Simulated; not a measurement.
# HNO₃: from a rough start to a minimum

Aim: relax HNO₃ from a cheap starting geometry, then compute its harmonic vibrations to see whether it is a minimum and to get the zero-point energy and entropy, and look at its orbitals and charge.

Method: RKS PBE0-D4/def2-TZVP; program: unnamed code, Gaussian basis.

The runs, in order: relaxation at PBE-D4/def2-SVP; relaxation at PBE0-D4/def2-TZVP; harmonic vibrations at the same level; a single point in def2-TZVPP for the fields.

**Measured values to compare with.**

NIST CCCBDB Release 22 (SRD 101), experimental dipoles reports, for the gas of HNO3: dipole moment 2.17 D.

The runs below are set against these values where they give the same quantity.

## 1. Starting geometry

5 atoms, charge 0, spin multiplicity 1.

Atoms are counted from 1 here; the program's logs count them from 0.

Bond lengths: O1–N2 1.175 Å, N2–O3 1.185 Å, N2–O4 1.391 Å, O4–H5 0.973 Å. Angles: O1–N2–O3 130.4°, O1–N2–O4 114.4°, O3–N2–O4 115.3°, N2–O4–H5 111.0°.

Geometry (Å):

```
O     1.3187   -0.3188    0.7480
N     0.2605   -0.3026    0.2384
O    -0.5684   -1.1467    0.1634
O    -0.0637    0.9044   -0.3725
H    -0.9471    0.8637   -0.7773
```

The start is a force-field geometry with small random shifts, so a cheaper pass at PBE-D4/def2-SVP comes first.

## 2. Optimising with PBE-D4/def2-SVP (cheap first pass)

File in.yaml:

```yaml
crystal:
  periodic: [false, false, false]
  atoms:
    - {symbol: O, position_ang: [1.318740, -0.318760, 0.748000]}
    - {symbol: N, position_ang: [0.260500, -0.302640, 0.238440]}
    - {symbol: O, position_ang: [-0.568430, -1.146740, 0.163380]}
    - {symbol: O, position_ang: [-0.063720, 0.904390, -0.372480]}
    - {symbol: H, position_ang: [-0.947090, 0.863740, -0.777330]}
basis:
  gaussian: {orbitals: def2-SVP}
hamiltonian: {xc: pbe, dispersion: d4}
relax: {f_tol: 0.03, max_steps: 200}
```

Launch:

```
$ dft run in.yaml --threads 4 --pin off --events-out ev --progress --plain --max-ram 10444MiB
```

Standard output (excerpt; [...] marks lines left out):

```text
Functional definition: PBE
  name "PBE"
  cite "Perdew, Burke & Ernzerhof, Phys. Rev. Lett. 77, 3865 (1996) doi:10.1103/PhysRevLett.77.3865"
  parent pbe
[...]
659 factors; their error is unknown
[...]
mean field -7630.43371850 eV, -280.4132670610 hartree, gradient 2.9e-5 eV, S^2 0.000000; 0 other end points of the search recorded, 0 dependent functions left out
[...]
reference -7630.43373236 eV, -280.4132675704 hartree; 16, 16 occupied and 45, 45 virtual orbitals, 659 factors
relax step   1: F+E_penalty+E_count = -7630.49067148 eV  Δ(F+E_penalty+E_count) = +0.000e0 eV  max|allowed force component| = 2.467e0 eV/Å  Δτ_max = 0.0000 Å  (26 SCF iters, accepted)
[...]
relax step   6: F+E_penalty+E_count = -7630.64401728 eV  Δ(F+E_penalty+E_count) = +4.206e-5 eV  max|allowed force component| = 1.075e-1 eV/Å  Δτ_max = 0.0050 Å  (29 SCF iters, rejected (line search))
[...]
relax step   7: F+E_penalty+E_count = -7630.64427394 eV  Δ(F+E_penalty+E_count) = -2.146e-4 eV  max|allowed force component| = 1.592e-2 eV/Å  Δτ_max = 0.0024 Å  (31 SCF iters, accepted)
659 factors; their error is unknown
[...]
mean field -7630.58747967 eV, -280.4189176799 hartree, gradient 2.0e-5 eV, S^2 0.000000; 1 other end points of the search recorded, 0 dependent functions left out
[...]
reference -7630.58749377 eV, -280.4189181982 hartree; 16, 16 occupied and 45, 45 virtual orbitals, 659 factors
Total energy: -7630.64428805 eV, -280.4210053493 hartree
Atom 0 at     1.339058    -0.321160     0.758757 Å, force     0.001035    -0.015920    -0.000646 eV/Å
Atom 1 at     0.258598    -0.294228     0.233721 Å, force    -0.005963     0.014411     0.011092 eV/Å
Atom 2 at    -0.605594    -1.144962     0.145293 Å, force     0.007563     0.009039    -0.007008 eV/Å
Atom 3 at    -0.046521     0.960371    -0.385200 Å, force    -0.003912     0.006645    -0.009410 eV/Å
Atom 4 at    -0.945541     0.799969    -0.752561 Å, force     0.001277    -0.014174     0.005973 eV/Å
Dipole moment:    -0.340461     0.186397    -0.232900 e Å
```

It took 2.9 s on 4 threads of Arm Neoverse V1, shared host.

Relaxation path: (the energy doesn't fall at every step)

```
step  energy from step 1 (eV)  largest force component (eV/Å)
   1                   0.0000                          2.4671
   2                  -0.1256                          0.9174
   3                  -0.1501                          0.2269
   4                  -0.1377                          1.0645
   5                  -0.1534                          0.0502
   6                  -0.1533                          0.1075
   7                  -0.1536                          0.0159
```

Distances of close pairs at the start and the end, largest changes first:

```
 bond  before (Å)  after (Å)  change (Å)
N2–O4       1.391      1.432      +0.041
N2–O3       1.185      1.216      +0.030
O1–N2       1.175      1.202      +0.027
O4–H5       0.973      0.984      +0.012
```

## 3. Geometry optimisation, PBE0-D4/def2-TZVP

File in.yaml:

```yaml
crystal:
  periodic: [false, false, false]
  atoms:
    - {symbol: O, position_ang: [1.339058, -0.321160, 0.758757]}
    - {symbol: N, position_ang: [0.258598, -0.294228, 0.233721]}
    - {symbol: O, position_ang: [-0.605594, -1.144962, 0.145293]}
    - {symbol: O, position_ang: [-0.046521, 0.960371, -0.385200]}
    - {symbol: H, position_ang: [-0.945541, 0.799969, -0.752561]}
basis:
  gaussian: {orbitals: def2-TZVP}
hamiltonian: {xc: pbe0, dispersion: d4}
relax: {f_tol: 0.005, max_steps: 150}
```

The command is unchanged.

Standard output (excerpt; [...] marks lines left out):

```text
Functional definition: PBE0
  name "PBE0"
  cite "Adamo & Barone, J. Chem. Phys. 110, 6158 (1999) doi:10.1063/1.478522"
  cite "Perdew, Burke & Ernzerhof, Phys. Rev. Lett. 77, 3865 (1996) doi:10.1103/PhysRevLett.77.3865"
  parent pbe
[...]
652 factors; their error is unknown
[...]
mean field -7638.86443554 eV, -280.7230901977 hartree, gradient 2.5e-5 eV, S^2 0.000000; 0 other end points of the search recorded, 0 dependent functions left out
[...]
reference -7638.86445191 eV, -280.7230907994 hartree; 16, 16 occupied and 114, 114 virtual orbitals, 652 factors
relax step   1: F+E_penalty+E_count = -7638.91060566 eV  Δ(F+E_penalty+E_count) = +0.000e0 eV  max|allowed force component| = 1.489e0 eV/Å  Δτ_max = 0.0000 Å  (28 SCF iters, accepted)
[...]
652 factors; their error is unknown
[...]
mean field -7638.92486742 eV, -280.7253110283 hartree, gradient 1.1e-5 eV, S^2 0.000000; 1 other end points of the search recorded, 0 dependent functions left out
[...]
reference -7638.92488368 eV, -280.7253116258 hartree; 16, 16 occupied and 114, 114 virtual orbitals, 652 factors
Total energy: -7638.97118963 eV, -280.7270133384 hartree
Atom 0 at     1.317858    -0.315824     0.746459 Å, force     0.002043     0.000575     0.000745 eV/Å
Atom 1 at     0.253096    -0.279661     0.226215 Å, force    -0.001317    -0.000591    -0.000351 eV/Å
Atom 2 at    -0.596391    -1.123918     0.141468 Å, force    -0.000663    -0.000041    -0.000327 eV/Å
Atom 3 at    -0.044118     0.932984    -0.373944 Å, force    -0.002079    -0.000525    -0.000826 eV/Å
Atom 4 at    -0.930444     0.786409    -0.740187 Å, force     0.002015     0.000582     0.000758 eV/Å
Dipole moment:    -0.361207     0.235655    -0.261005 e Å
```

Run time: 7 s. Hardware: 4 threads of Arm Neoverse V1, shared host.

The steps of the relaxation:

```
step  energy from step 1 (eV)  largest force component (eV/Å)
   1                   0.0000                          1.4888
   2                  -0.0497                          0.6307
   3                  -0.0528                          0.5428
   4                  -0.0592                          0.2272
   5                  -0.0605                          0.0433
   6                  -0.0606                          0.0186
   7                  -0.0606                          0.0021
```

Close pairs (by a distance rule), those that changed most:

```
 bond  before (Å)  after (Å)  change (Å)
N2–O4       1.432      1.385      -0.047
O1–N2       1.202      1.186      -0.016
N2–O3       1.216      1.201      -0.015
O4–H5       0.984      0.970      -0.014
```

Mulliken charges at the end point, from the run's report:

```
atom  value (e)
  O1      -0.26
  N2       0.49
  O3      -0.30
  O4      -0.28
  H5       0.34
```

## 4. Force constants and modes

File in.yaml:

```yaml
crystal:
  periodic: [false, false, false]
  atoms:
    - {symbol: O, position_ang: [1.317858, -0.315824, 0.746459]}
    - {symbol: N, position_ang: [0.253096, -0.279661, 0.226215]}
    - {symbol: O, position_ang: [-0.596391, -1.123918, 0.141468]}
    - {symbol: O, position_ang: [-0.044118, 0.932984, -0.373944]}
    - {symbol: H, position_ang: [-0.930444, 0.786409, -0.740187]}
basis:
  gaussian: {orbitals: def2-TZVP}
hamiltonian: {xc: pbe0, dispersion: d4}
phonons: {temperatures: {t_min: 298.15, t_max: 900, t_step: 200}}
```

Same command.

Standard output (excerpt; [...] marks lines left out):

```text
Functional definition: PBE0
  name "PBE0"
  cite "Adamo & Barone, J. Chem. Phys. 110, 6158 (1999) doi:10.1063/1.478522"
  cite "Perdew, Burke & Ernzerhof, Phys. Rev. Lett. 77, 3865 (1996) doi:10.1103/PhysRevLett.77.3865"
  parent pbe
[...]
652 factors; their error is unknown
[...]
mean field -7638.92487206 eV, -280.7253111990 hartree, gradient 2.8e-5 eV, S^2 0.000000; 0 other end points of the search recorded, 0 dependent functions left out
[...]
reference -7638.92488830 eV, -280.7253117959 hartree; 16, 16 occupied and 114, 114 virtual orbitals, 652 factors
[...]
652 factors; their error is unknown
mean field -7638.92468031 eV, -280.7253041521 hartree, gradient 9.5e-7 eV, S^2 0.000000; 0 other end points of the search recorded, 0 dependent functions left out
[...]
reference -7638.92469655 eV, -280.7253047492 hartree; 16, 16 occupied and 114, 114 virtual orbitals, 652 factors
[...]
652 factors; their error is unknown
[...]
mean field -7638.92484337 eV, -280.7253101448 hartree, gradient 9.6e-7 eV, S^2 0.000000; 0 other end points of the search recorded, 0 dependent functions left out
[...]
reference -7638.92485962 eV, -280.7253107419 hartree; 16, 16 occupied and 114, 114 virtual orbitals, 652 factors
Total energy: -7638.97119426 eV, -280.7270135085 hartree
Atom 0 at     1.317858    -0.315824     0.746459 Å, force     0.002058     0.000617     0.000739 eV/Å
Atom 1 at     0.253096    -0.279661     0.226215 Å, force    -0.001323    -0.000609    -0.000354 eV/Å
Atom 2 at    -0.596391    -1.123918     0.141468 Å, force    -0.000687    -0.000025    -0.000341 eV/Å
Atom 3 at    -0.044118     0.932984    -0.373944 Å, force    -0.002075    -0.000574    -0.000805 eV/Å
Atom 4 at    -0.930444     0.786409    -0.740187 Å, force     0.002027     0.000591     0.000761 eV/Å
Dipole moment:    -0.361207     0.235654    -0.261005 e Å
Vibrations: 505.22 608.85 690.62 814.28 955.56 1343.15 1401.45 1820.77 3763.22 cm⁻¹, zero-point energy 0.737899 eV
```

Run time: 18 s. Hardware: 4 threads of Arm Neoverse V1, shared host; peak memory 0.27 GiB.

Motions are named by where the mode's potential energy lies. The modes, unscaled (a negative number is an imaginary wavenumber):

```
mode  cm⁻¹                          motion
   1   505                         torsion
   2   609                            bend
   3   691           bend with N–O stretch
   4   814  out-of-plane bend with torsion
   5   956           N–O stretch with bend
   6  1343                            bend
   7  1401                     N–O stretch
   8  1821                     N–O stretch
   9  3763                     O–H stretch
```

From these modes and the moments of inertia (298.15 K, 1 bar, symmetry number 1):

```
                term            value
   zero-point energy      71.2 kJ/mol
          H(298) − E      82.8 kJ/mol
entropy, translation  160.5 J/(mol K)
   entropy, rotation   97.2 J/(mol K)
  entropy, vibration    7.3 J/(mol K)
      entropy, total  265.1 J/(mol K)
```

## 5. Orbitals, density and potential

in.yaml, as its differences from that of step 4:

```diff
@@ -9,4 +9,4 @@
 basis:
-  gaussian: {orbitals: def2-TZVP}
+  gaussian: {orbitals: def2-TZVPP}
 hamiltonian: {xc: pbe0, dispersion: d4}
-phonons: {temperatures: {t_min: 298.15, t_max: 900, t_step: 200}}
+output: {orbitals: {seedname: orbitals}}
```

Launched as before.

Standard output:

```text
Functional definition: PBE0
  name "PBE0"
  cite "Adamo & Barone, J. Chem. Phys. 110, 6158 (1999) doi:10.1063/1.478522"
  cite "Perdew, Burke & Ernzerhof, Phys. Rev. Lett. 77, 3865 (1996) doi:10.1103/PhysRevLett.77.3865"
  parent pbe
  parameter a = 0.25
  parameter kappa = 0.804
  parameter beta = 0.06672455060314922
  exchange = (1 - a)*pbe_x(kappa = kappa, mu = beta*pi^2/3) + a*exact_x
  correlation = pbe_c(beta = beta)
667 factors; their error is unknown
mean field evaluation 1: about -7633.7496 eV, gradient 6.0e1 eV
mean field evaluation 2: about -7626.0892 eV, gradient 9.5e1 eV
mean field evaluation 4: about -7638.8842 eV, gradient 5.6e0 eV
mean field evaluation 8: about -7638.9348 eV, gradient 1.6e-1 eV
mean field evaluation 16: about -7638.9678 eV, gradient 2.9e-5 eV
mean field -7638.96784387 eV, -280.7268903839 hartree, gradient 2.9e-5 eV, S^2 0.000000; 0 other end points of the search recorded, 0 dependent functions left out
reference -7638.96786034 eV, -280.7268909891 hartree; 16, 16 occupied and 122, 122 virtual orbitals, 667 factors
Total energy: -7639.01416630 eV, -280.7285927017 hartree
```

Run time: 0.75 s. Hardware: 4 threads of Arm Neoverse V1, shared host.

Orbitals, density, ELF and potential are computed afterwards from the orbital file.

Frontier orbitals at PBE0-D4/def2-TZVPP, with the share of their density that lies nearest to each atom:

```
orbital  energy (eV)                                  lies on
 HOMO-1       -10.08                   O1, O3 about 48 % each
   HOMO        -9.50                   O1, O3 about 45 % each
   LUMO        -1.89  N2 40 %; O1, O3 about 26 % each; O4 6 %
```

ELF in a plane through or near 5 of the atoms.

Values, 10 rows by 14 columns:
```
0.00 0.00 0.00 0.00 0.00 0.00 0.00 0.00 0.00 0.00 0.00 0.00 0.00 0.00
0.00 0.00 0.00 0.00 0.00 0.00 0.00 0.00 0.00 0.00 0.00 0.00 0.00 0.00
0.00 0.00 0.00 0.04 0.22 0.29 0.02 0.09 0.30 0.15 0.02 0.00 0.00 0.00
0.00 0.00 0.05 0.38 0.81 0.86 0.15 0.61 0.88 0.61 0.09 0.00 0.00 0.00
0.00 0.01 0.29 0.81 0.37 0.55 0.52 0.72 0.40 0.74 0.34 0.04 0.00 0.00
0.00 0.01 0.29 0.72 0.73 0.57 0.30 0.51 0.51 0.98 0.92 0.19 0.00 0.00
0.00 0.00 0.00 0.01 0.10 0.68 0.55 0.84 0.35 0.04 0.07 0.01 0.00 0.00
0.00 0.00 0.00 0.03 0.47 0.85 0.83 0.86 0.65 0.10 0.00 0.00 0.00 0.00
0.00 0.00 0.00 0.00 0.03 0.13 0.17 0.12 0.05 0.00 0.00 0.00 0.00 0.00
0.00 0.00 0.00 0.00 0.00 0.00 0.00 0.00 0.00 0.00 0.00 0.00 0.00 0.00
```
The map spans 8.1 Å across and 7.7 Å up, centred on the molecule. Atoms in the plane (x, y in Å): O1 (-1.4, 0.6), N2 (-0.4, 0.0), O3 (-0.3, -1.2), O4 (0.7, 0.7), H5 (1.4, 0.0).

On the surface of density 0.002 e/bohr³ the electrostatic potential runs, from the 1st to the 99th percentile, from -0.87 V near O1 to 3.16 V near H5.

## 6. Outcome

| quantity | value |
| --- | --- |
| point group | Cs |
| steps | 7 + 7 |
| shift from the start (rms) | 0.048 Å |
| total energy | -7638.9712 eV |
| dispersion term | -46 meV |
| dipole moment | 2.42 D |
| lowest, highest wavenumber | 505, 3763 cm⁻¹ |
| zero-point energy | 71.2 kJ/mol |
| entropy at 298.15 K | 265.1 J/(mol K) |
| HOMO, LUMO | -9.50, -1.89 eV |

**Reading.** The relaxed geometry lies 0.05 Å (rms) from the start; the bond that changed most is N2–O3, from 1.185 to 1.201 Å. No mode is imaginary: a true minimum at this level. The stiffest mode, 3763 cm⁻¹, is an O–H stretch. Harmonic hybrid wavenumbers usually lie a few per cent above measured fundamentals. The largest Mulliken charge, +0.49 e, sits on N2. The HOMO lies mostly on O1, O3 about 45 % each and the LUMO on N2 40 %; O1, O3 about 26 % each.

Measured value: 2.17 D (NIST CCCBDB Release 22 (SRD 101), experimental dipoles); the calculated dipole, 2.42 D, differs by +0.25 D.
